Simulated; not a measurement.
**CH2+ (doublet): correlated methods under varied settings at scale of all distances = 1.000**

Aim: run CH2+ (doublet) at one geometry under a spread of methods and options, and see what each costs and gives.

Method: the settings change from run to run; program: unnamed code, Gaussian basis.

12 further runs of the same task are left out: 9 that didn't finish, 3 set aside as unsound or not needed.

## 1. The geometry

The geometry derives from a PBE0/def2-TZVP stationary point (not a proven minimum). All distances are scaled together.

3 atoms, charge 1, spin multiplicity 2.

Atoms are counted from 1 here; the program's logs count them from 0.

Bond lengths: C1–H2 1.094 Å, C1–H3 1.094 Å. Angles: H2–C1–H3 180.0°.

Geometry (Å):

```xyz
3
charge 1, multiplicity 2
C     0.0000    0.0000    0.0000
H     0.0000    0.0000   -1.0935
H     0.0000    0.0000    1.0935
```

## 2. CISD/cc-pVTZ

The input, in.yaml:

```yaml
crystal:
  periodic: [false, false, false]
  atoms:
    - {symbol: C, position_ang: [0.000000, 0.000000, 0.000000]}
    - {symbol: H, position_ang: [0.000000, 0.000000, -1.093537]}
    - {symbol: H, position_ang: [0.000000, 0.000000, 1.093537]}
basis:
  gaussian: {orbitals: cc-pVTZ}
total_charge: 1
magnetization: {spin_polarized: false, initial_magnetization: 1}
correlation: {active_space: {ras: {orbitals: [3, 1, 54], electrons: 7, max_holes: 2, max_particles: 2}, fixed_orbitals: true}}
output: {forces: true}
```

Started as:

```sh
dft run in.yaml --threads 1 --pin off --events-out ev --progress --plain --max-ram 2393MiB
```

The log of the run:

```text
Functional definition: HF
  name "HF"
  cite "Fock, Z. Phys. 61, 126 (1930) doi:10.1007/BF01340294"
  parent pbe
  exchange = exact_x
  correlation = 0
326 factors; integrals over basis functions are off by at most 9.0e-4 eV
mean field evaluation 1: about -1049.2009 eV, gradient 1.1e1 eV
mean field evaluation 2: about -1049.2012 eV, gradient 1.1e1 eV
mean field evaluation 4: about -1049.5321 eV, gradient 4.5e-1 eV
mean field evaluation 8: about -1049.5327 eV, gradient 7.7e-5 eV
mean field evaluation 16: about -1049.5327 eV, gradient 3.4e-7 eV
mean field -1049.53266772 eV, -38.5696141398 hartree, gradient 1.4e-6 eV, S^2 0.750000; 2 other end points of the search recorded, 0 dependent functions left out
reference -1049.53266772 eV, -38.5696141398 hartree; 4, 3 occupied and 54, 55 virtual orbitals, 326 factors
state -1053.14468544 eV, -38.7023533429 hartree
the calculation of the forces begins
Total energy: -1053.14468544 eV, -38.7023533429 hartree
Atom 0 at     0.000000     0.000000     0.000000 Å, force    -0.000000    -0.000000     0.000000 eV/Å
Atom 1 at     0.000000     0.000000    -1.093537 Å, force     0.000000     0.000000     0.313032 eV/Å
Atom 2 at     0.000000     0.000000     1.093537 Å, force     0.000000     0.000000    -0.313032 eV/Å
Dipole moment:    -0.000000    -0.000000     0.000000 e Å
```

It took 9 s on 1 thread of Arm Neoverse N1, shared host; peak memory 0.44 GiB.

From the report: 10,508 determinants.

## 3. MRCISD+Q(relaxed)(1,9)/6-31G*

The input, in.yaml:

```yaml
crystal:
  periodic: [false, false, false]
  atoms:
    - {symbol: C, position_ang: [0.000000, 0.000000, 0.000000]}
    - {symbol: H, position_ang: [0.000000, 0.000000, -1.093537]}
    - {symbol: H, position_ang: [0.000000, 0.000000, 1.093537]}
basis:
  gaussian: {orbitals: "6-31G*"}
total_charge: 1
magnetization: {spin_polarized: false, initial_magnetization: 1}
correlation: {method: fic_mrcisd_q_relaxed, electrons: valence, active_space: {window: {electrons: 1, orbitals: 9}}}
scf: {lower_state_search: off}
```

Launched as before.

The log of the run, cut to the lines that bear on the results:

```text
Functional definition: HF
  name "HF"
  cite "Fock, Z. Phys. 61, 126 (1930) doi:10.1007/BF01340294"
  parent pbe
[...]
206 factors; integrals over basis functions are off by at most 7.7e-4 eV
[...]
mean field -1049.12603491 eV, -38.5546706599 hartree, gradient 1.6e-6 eV, S^2 0.750000; 0 other end points of the search recorded, 0 dependent functions left out
reference -1049.12603491 eV, -38.5546706599 hartree; 4, 3 occupied and 15, 16 virtual orbitals, 206 factors
state -1049.12603491 eV, -38.5546706599 hartree
contracted CI cycle   1: correlation 0.00000000 eV, 0.0000000000 hartree, residual 1.38e1 eV
contracted CI cycle   2: correlation -2.40621564 eV, -0.0884267937 hartree, residual 2.47e0 eV
contracted CI cycle   3: correlation -2.51423206 eV, -0.0923963239 hartree, residual 6.06e-1 eV
contracted CI cycle   4: correlation -2.51993744 eV, -0.0926059927 hartree, residual 1.47e-1 eV
contracted CI cycle   5: correlation -2.52036066 eV, -0.0926215460 hartree, residual 5.26e-2 eV
contracted CI cycle   6: correlation -2.52041767 eV, -0.0926236411 hartree, residual 1.89e-2 eV
contracted CI cycle   7: correlation -2.52042427 eV, -0.0926238834 hartree, residual 6.07e-3 eV
contracted CI cycle   8: correlation -2.52042501 eV, -0.0926239108 hartree, residual 1.74e-3 eV
contracted CI cycle   9: correlation -2.52042506 eV, -0.0926239127 hartree, residual 3.28e-4 eV
state -1049.12603491 eV, -38.5546706599 hartree; corrected -1051.75129660 eV, -38.6511472475 hartree
WARN: 8 active orbitals are nearly empty or full. The corrections depend on them more than the energy does, and are more stable in an active space without them
Total energy: -1051.75129660 eV, -38.6511472475 hartree
Checks for a lower state left out: stability, starts, cluster_reference, orbital_swaps, neighbouring_geometries, increment
```

Run time: 3.2 s. Hardware: 1 thread of Arm Neoverse N1, shared host; peak memory 0.31 GiB.

From the report: 2 determinants; active occupations 1.00, 0.00, 0.00, 0.00, 0.00, 0.00, 0.00, 0.00, 0.00. The report marks this result as in doubt.

## 4. CCSDT(Q)/cc-pVDZ

The input, in.yaml:

```yaml
crystal:
  periodic: [false, false, false]
  atoms:
    - {symbol: C, position_ang: [0.000000, 0.000000, 0.000000]}
    - {symbol: H, position_ang: [0.000000, 0.000000, -1.093537]}
    - {symbol: H, position_ang: [0.000000, 0.000000, 1.093537]}
basis:
  gaussian: {orbitals: cc-pVDZ}
total_charge: 1
magnetization: {spin_polarized: true, initial_magnetization: 1}
hamiltonian: {xc: {name: PBE0}}
correlation: {method: ccsdt_q, electrons: all}
output: {forces: true}
```

The command is unchanged.

The log of the run, cut to the lines that bear on the results:

```text
Functional definition: PBE0
  name "PBE0"
  cite "Adamo & Barone, J. Chem. Phys. 110, 6158 (1999) doi:10.1063/1.478522"
  cite "Perdew, Burke & Ernzerhof, Phys. Rev. Lett. 77, 3865 (1996) doi:10.1103/PhysRevLett.77.3865"
  parent pbe
[...]
398 factors; integrals over basis functions are off by at most 7.6e-8 eV
[...]
mean field -1053.47692654 eV, -38.7145629782 hartree, gradient 3.4e-6 eV, S^2 0.754780; 0 other end points of the search recorded, 0 dependent functions left out
reference -1049.34305793 eV, -38.5626461088 hartree; 4, 3 occupied and 20, 21 virtual orbitals, 398 factors
second order -2.15563319 eV of doubles, -0.04971026 eV of singles
cycle   1  -2.60581449 eV  change   -4.0e-1 eV  update   4.0e-2
[...]
cycle  11  -2.80041994 eV  change   -3.4e-7 eV  update   4.5e-7
perturbative correction -0.00096928 eV, -0.0000356203 hartree
[...]
Total energy: -1052.14444716 eV, -38.6655952639 hartree
Atom 0 at     0.000000     0.000000     0.000000 Å, force     0.000000    -0.000000    -0.000000 eV/Å
Atom 1 at     0.000000     0.000000    -1.093537 Å, force    -0.000000     0.000000    -0.450266 eV/Å
Atom 2 at     0.000000     0.000000     1.093537 Å, force     0.000000     0.000000     0.450266 eV/Å
Dipole moment:    -0.000000    -0.000000    -0.000000 e Å
```

Run time: 23 s. Hardware: 1 thread of Arm Neoverse N1, shared host; peak memory 0.27 GiB.

From the report: ⟨S²⟩ of the determinant 0.755 (pure doublet: 0.75); correlation -2.8014 eV; T1 0.006; largest double amplitude 0.07. The orbitals are Kohn-Sham ones, so correlation energy and T1 don't compare with those on Hartree-Fock orbitals.

## 5. CCSDTQ on UHF/6-31G

The input, in.yaml:

```yaml
crystal:
  periodic: [false, false, false]
  atoms:
    - {symbol: C, position_ang: [0.000000, 0.000000, 0.000000]}
    - {symbol: H, position_ang: [0.000000, 0.000000, -1.093537]}
    - {symbol: H, position_ang: [0.000000, 0.000000, 1.093537]}
basis:
  gaussian: {orbitals: 6-31G}
total_charge: 1
magnetization: {spin_polarized: true, initial_magnetization: 1}
correlation: {method: ccsdtq, electrons: all, diis_vectors: 12}
scf: {lower_state_search: light}
```

Launched as before.

The log of the run, cut to the lines that bear on the results:

```text
Functional definition: HF
  name "HF"
  cite "Fock, Z. Phys. 61, 126 (1930) doi:10.1007/BF01340294"
  parent pbe
[...]
276 factors; integrals over basis functions are off by at most 9.3e-8 eV
[...]
mean field -1048.98698265 eV, -38.5495605836 hartree, gradient 3.8e-6 eV, S^2 0.759948; 3 other end points of the search recorded, 0 dependent functions left out
reference -1048.98698265 eV, -38.5495605836 hartree; 4, 3 occupied and 9, 10 virtual orbitals, 276 factors
second order -1.21933580 eV of doubles, -0.00000000 eV of singles
cycle   1  -1.50732435 eV  change   -2.9e-1 eV  update   3.8e-2
[...]
cycle  11  -1.67662458 eV  change    2.0e-7 eV  update   2.5e-7
Total energy: -1050.66360723 eV, -38.6111754003 hartree
```

Wall time 13 s (1 thread of Arm Neoverse N1, shared host).

From the report: ⟨S²⟩ of the determinant 0.760 (pure doublet: 0.75); correlation -1.6766 eV; T1 0.006; largest double amplitude 0.08.

## 6. CCSD on UHF/def2-mTZVP

Edit in.yaml of step 5 so:

```diff
@@ -7,6 +7,6 @@
 basis:
-  gaussian: {orbitals: 6-31G}
+  gaussian: {orbitals: def2-mTZVP}
 total_charge: 1
 magnetization: {spin_polarized: true, initial_magnetization: 1}
-correlation: {method: ccsdtq, electrons: all, diis_vectors: 12}
+correlation: {method: ccsd, electrons: outside_noble_gas}
 scf: {lower_state_search: light}
```

The command is unchanged.

The log of the run, cut to the lines that bear on the results:

```text
Functional definition: HF
  name "HF"
  cite "Fock, Z. Phys. 61, 126 (1930) doi:10.1007/BF01340294"
  parent pbe
[...]
247 factors; integrals over basis functions are off by at most 1.2e-3 eV
[...]
mean field -1049.50390439 eV, -38.5685571071 hartree, gradient 2.3e-6 eV, S^2 0.762471; 2 other end points of the search recorded, 0 dependent functions left out
1 core orbitals not correlated: weight in the atoms' cores, before any rotation towards them, 1.000 or more for the frozen orbitals, at most 0.000 for the correlated occupied ones
reference -1049.50390439 eV, -38.5685571071 hartree; 3, 2 occupied and 21, 22 virtual orbitals, 247 factors
second order -1.97997280 eV of doubles, -0.00000000 eV of singles
cycle   1  -2.34931281 eV  change   -3.7e-1 eV  update   3.9e-2
[...]
cycle   9  -2.50557243 eV  change   -1.3e-6 eV  update   1.7e-6
Total energy: -1052.00947683 eV, -38.6606351957 hartree
```

Wall time 0.42 s (1 thread of Arm Neoverse N1, shared host).

From the report: ⟨S²⟩ of the determinant 0.762 (pure doublet: 0.75); correlation -2.5056 eV; T1 0.009; largest double amplitude 0.07.

## 7. CCSDT on UHF/6-31G*

Edit in.yaml of step 6 so:

```diff
@@ -7,6 +7,6 @@
 basis:
-  gaussian: {orbitals: def2-mTZVP}
+  gaussian: {orbitals: "6-31G*"}
 total_charge: 1
 magnetization: {spin_polarized: true, initial_magnetization: 1}
-correlation: {method: ccsd, electrons: outside_noble_gas}
-scf: {lower_state_search: light}
+correlation: {method: ccsdt, electrons: outside_noble_gas}
+output: {forces: true}
```

Launched as before.

The log of the run, cut to the lines that bear on the results:

```text
Functional definition: HF
  name "HF"
  cite "Fock, Z. Phys. 61, 126 (1930) doi:10.1007/BF01340294"
  parent pbe
[...]
329 factors; integrals over basis functions are off by at most 3.8e-8 eV
[...]
mean field -1049.26136046 eV, -38.5596437819 hartree, gradient 2.2e-6 eV, S^2 0.761844; 2 other end points of the search recorded, 0 dependent functions left out
1 core orbitals not correlated: weight in the atoms' cores, before any rotation towards them, 1.000 or more for the frozen orbitals, at most 0.000 for the correlated occupied ones
reference -1049.26136046 eV, -38.5596437819 hartree; 3, 2 occupied and 15, 16 virtual orbitals, 329 factors
second order -1.90584445 eV of doubles, -0.00000000 eV of singles
cycle   1  -2.27862594 eV  change   -3.7e-1 eV  update   4.0e-2
[...]
cycle  12  -2.47265584 eV  change    1.3e-7 eV  update   1.1e-7
[...]
Total energy: -1051.73401630 eV, -38.6505122080 hartree
Atom 0 at     0.000000     0.000000     0.000000 Å, force    -0.000000    -0.000000     0.000000 eV/Å
Atom 1 at     0.000000     0.000000    -1.093537 Å, force    -0.000000    -0.000000    -0.015393 eV/Å
Atom 2 at     0.000000     0.000000     1.093537 Å, force     0.000000     0.000000     0.015393 eV/Å
Dipole moment:    -0.000000     0.000000    -0.000000 e Å
```

Run time: 1.9 s. Hardware: 1 thread of Arm Neoverse N1, shared host.

From the report: ⟨S²⟩ of the determinant 0.762 (pure doublet: 0.75); correlation -2.4727 eV; T1 0.009; largest double amplitude 0.07.

## 8. BCCD on UHF/cc-pVTZ

Edit in.yaml of step 7 so:

```diff
@@ -7,6 +7,6 @@
 basis:
-  gaussian: {orbitals: "6-31G*"}
+  gaussian: {orbitals: cc-pVTZ}
 total_charge: 1
 magnetization: {spin_polarized: true, initial_magnetization: 1}
-correlation: {method: ccsdt, electrons: outside_noble_gas}
+correlation: {method: bccd, electrons: valence}
 output: {forces: true}
```

The command is unchanged.

The log of the run, cut to the lines that bear on the results:

```text
Functional definition: HF
  name "HF"
  cite "Fock, Z. Phys. 61, 126 (1930) doi:10.1007/BF01340294"
  parent pbe
[...]
326 factors; integrals over basis functions are off by at most 9.0e-4 eV
[...]
mean field -1049.68041598 eV, -38.5750437882 hartree, gradient 1.2e-6 eV, S^2 0.763008; 2 other end points of the search recorded, 0 dependent functions left out
1 core orbitals not correlated: weight in the atoms' cores, before any rotation towards them, 1.000 or more for the frozen orbitals, at most 0.000 for the correlated occupied ones
reference -1049.68041598 eV, -38.5750437882 hartree; 3, 2 occupied and 54, 55 virtual orbitals, 326 factors
second order -2.61707203 eV of doubles, -0.00000000 eV of singles
cycle   1  -3.01674760 eV  change   -4.0e-1 eV  update   3.9e-2
[...]
cycle   9  -3.17162186 eV  change    1.3e-6 eV  update   2.3e-6
[...]
Total energy: -1052.85203784 eV, -38.6915987417 hartree
Atom 0 at     0.000000     0.000000     0.000000 Å, force     0.000000     0.000000    -0.000000 eV/Å
Atom 1 at     0.000000     0.000000    -1.093537 Å, force    -0.000000     0.000000     0.129966 eV/Å
Atom 2 at     0.000000     0.000000     1.093537 Å, force    -0.000000    -0.000000    -0.129965 eV/Å
Dipole moment:    -0.000000    -0.000000     0.000000 e Å
```

Wall time 5.5 s (1 thread of Arm Neoverse N1, shared host).

From the report: ⟨S²⟩ of the determinant 0.763 (pure doublet: 0.75); correlation -3.1716 eV; largest double amplitude 0.07.

## 9. CCSDT(Q)/B on UHF/def2-TZVP

Edit in.yaml of step 8 so:

```diff
@@ -7,6 +7,6 @@
 basis:
-  gaussian: {orbitals: cc-pVTZ}
+  gaussian: {orbitals: def2-TZVP}
 total_charge: 1
 magnetization: {spin_polarized: true, initial_magnetization: 1}
-correlation: {method: bccd, electrons: valence}
-output: {forces: true}
+hamiltonian: {pseudopotentials: {relativity: none}}
+correlation: {method: ccsdt_q_b, electrons: outside_noble_gas}
```

Launched as before.

The log of the run, cut to the lines that bear on the results:

```text
Functional definition: HF
  name "HF"
  cite "Fock, Z. Phys. 61, 126 (1930) doi:10.1007/BF01340294"
  parent pbe
[...]
540 factors; integrals over basis functions are off by at most 1.8e-7 eV
[...]
mean field -1049.68383162 eV, -38.5751693107 hartree, gradient 2.6e-6 eV, S^2 0.763104; 2 other end points of the search recorded, 0 dependent functions left out
1 core orbitals not correlated: weight in the atoms' cores, before any rotation towards them, 1.000 or more for the frozen orbitals, at most 0.000 for the correlated occupied ones
reference -1049.68383162 eV, -38.5751693107 hartree; 3, 2 occupied and 39, 40 virtual orbitals, 540 factors
second order -2.49460653 eV of doubles, -0.00000000 eV of singles
cycle   1  -2.90429126 eV  change   -4.1e-1 eV  update   4.3e-2
[...]
cycle  12  -3.13484971 eV  change    2.3e-7 eV  update   1.9e-7
perturbative correction -0.00090531 eV, -0.0000332697 hartree
Total energy: -1052.81958664 eV, -38.6904061823 hartree
```

It took 17 s on 1 thread of Arm Neoverse N1, shared host.

From the report: ⟨S²⟩ of the determinant 0.763 (pure doublet: 0.75); correlation -3.1358 eV; T1 0.010; largest double amplitude 0.07.

## 10. BCCD(T) on ROHF/cc-pVTZ-DK

The input, in.yaml:

```yaml
crystal:
  periodic: [false, false, false]
  atoms:
    - {symbol: C, position_ang: [0.000000, 0.000000, 0.000000]}
    - {symbol: H, position_ang: [0.000000, 0.000000, -1.093537]}
    - {symbol: H, position_ang: [0.000000, 0.000000, 1.093537]}
basis:
  gaussian: {orbitals: cc-pVTZ-DK}
total_charge: 1
magnetization: {spin_polarized: false, initial_magnetization: 1}
correlation: {method: bccd_t, electrons: valence}
accuracy: high
output: {forces: true}
```

Same command.

The log of the run, cut to the lines that bear on the results:

```text
Functional definition: HF
  name "HF"
  cite "Fock, Z. Phys. 61, 126 (1930) doi:10.1007/BF01340294"
  parent pbe
[...]
827 factors; integrals over basis functions are off by at most 2.8e-9 eV
[...]
mean field -1049.93507774 eV, -38.5844024353 hartree, gradient 5.6e-9 eV, S^2 0.750000; 2 other end points of the search recorded, 0 dependent functions left out
1 core orbitals not correlated: weight in the atoms' cores, before any rotation towards them, 1.000 or more for the frozen orbitals, at most 0.000 for the correlated occupied ones
reference -1049.93507774 eV, -38.5844024353 hartree; 3, 2 occupied and 54, 55 virtual orbitals, 827 factors
second order -2.68660846 eV of doubles, -0.08581196 eV of singles
cycle   1  -3.18089366 eV  change   -4.1e-1 eV  update   3.8e-2
[...]
cycle  19  -3.31894600 eV  change  -1.6e-10 eV  update  2.8e-10
perturbative correction -0.06165176 eV, -0.0022656604 hartree
[...]
Total energy: -1053.31567549 eV, -38.7086371114 hartree
Relativity: scalar
Atom 0 at     0.000000     0.000000     0.000000 Å, force     0.000000     0.000000     0.000000 eV/Å
Atom 1 at     0.000000     0.000000    -1.093537 Å, force    -0.000000    -0.000000     0.096132 eV/Å
Atom 2 at     0.000000     0.000000     1.093537 Å, force     0.000000     0.000000    -0.096132 eV/Å
Dipole moment:    -0.000000     0.000000    -0.000000 e Å
```

Run time: 21 s. Hardware: 1 thread of Arm Neoverse N1, shared host; peak memory 0.52 GiB.

From the report: correlation -3.3806 eV; largest double amplitude 0.07.

## 11. The runs in one table

Where basis and cores are those of an earlier FCI/cc-pVTZ run (-1052.9249 eV), and the state is the same kind, the miss against it is given. † marks a result that the program doubts.

| level | correlated | functions | energy (eV) | from FCI (meV) | time |
| --- | --- | --- | --- | --- | --- |
| CISD/cc-pVTZ | all | 58 | -1053.1447 |  | 9 s |
| MRCISD+Q(relaxed)(1,9)/6-31G* † | valence | 19 | -1051.7513 |  | 3.2 s |
| CCSDT(Q)/cc-pVDZ (on PBE0 orbitals) | all | 24 | -1052.1444 |  | 23 s |
| CCSDTQ on UHF/6-31G | all | 13 | -1050.6636 |  | 13 s |
| CCSD on UHF/def2-mTZVP | outside noble gas | 25 | -1052.0095 |  | 0.42 s |
| CCSDT on UHF/6-31G* | outside noble gas | 19 | -1051.7340 |  | 1.9 s |
| BCCD on UHF/cc-pVTZ | valence | 58 | -1052.8520 | 72.8 | 5.5 s |
| CCSDT(Q)/B on UHF/def2-TZVP | outside noble gas | 43 | -1052.8196 |  | 17 s |
| BCCD(T) on ROHF/cc-pVTZ-DK | valence | 58 | -1053.3157 |  | 21 s |

## 12. Summary of results

```
quantity                                      value
    runs                                          9
quickest             CCSD on UHF/def2-mTZVP, 0.42 s
 slowest  CCSDT(Q)/cc-pVDZ (on PBE0 orbitals), 23 s
```

In words: Total energies in different bases, with other cores or another treatment of relativity can't be set against each other. CCSDT(Q)/cc-pVDZ (on PBE0 orbitals) took 55 times as long as CCSD on UHF/def2-mTZVP; the jobs differ in more than the method.
